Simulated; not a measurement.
System: chalcopyrite ZnGeP₂. Method: r²SCAN (PAW).

Settings: plane-wave cutoff 560 eV, 10×10×10 k mesh, Fermi–Dirac smearing 0.01 eV, scalar-relativistic PAW data made under PBE.

Cell (measured lattice):

ZnGeP$_{2}$ is modelled in the tetragonal space group I-42d (No. 122), the chalcopyrite structure, Pearson symbol tI16. Cell: a = b = 5.4600 Å, c = 10.7100 Å, α = β = γ = 90.00°. Zn on 4a is surrounded by 4 P at 2.356 Å (tetrahedral). Ge on 4b has 4 P at 2.342 Å (tetrahedral). P on 8d is surrounded by 2 Ge at 2.342 Å and 2 Zn at 2.356 Å (tetrahedral). (Neighbours: up to the widest gap in distance over summed covalent radii, below 1.35, at either atom; cation-cation and far metal-metal contacts left out.)
(The calculation used a cell of 8 atoms; values per cell refer to that cell.)

**Question.** Estimate the band gap and smallest direct gap on the k points sampled that the calculation returns.

**Answer.** 
- band gap: 1.39 eV (indirect)
- smallest direct gap on the k points sampled: 1.57 eV

Measured, for comparison: band gap 2.05 eV (temperature not stated, no zero-point or thermal correction, pseudodirect, our sources range from 1.80 to 2.20; as tabulated in Rashkeev et al. (1999), arXiv:cond-mat/9809378).

Note: cell and atoms aren't relaxed at this level (largest force component 0.14 eV/Å, pressure -0.3 GPa).

Spin–orbit coupling is not included.

The computed numbers hold no vibrational or temperature effects.

The program is a code for electronic structure.
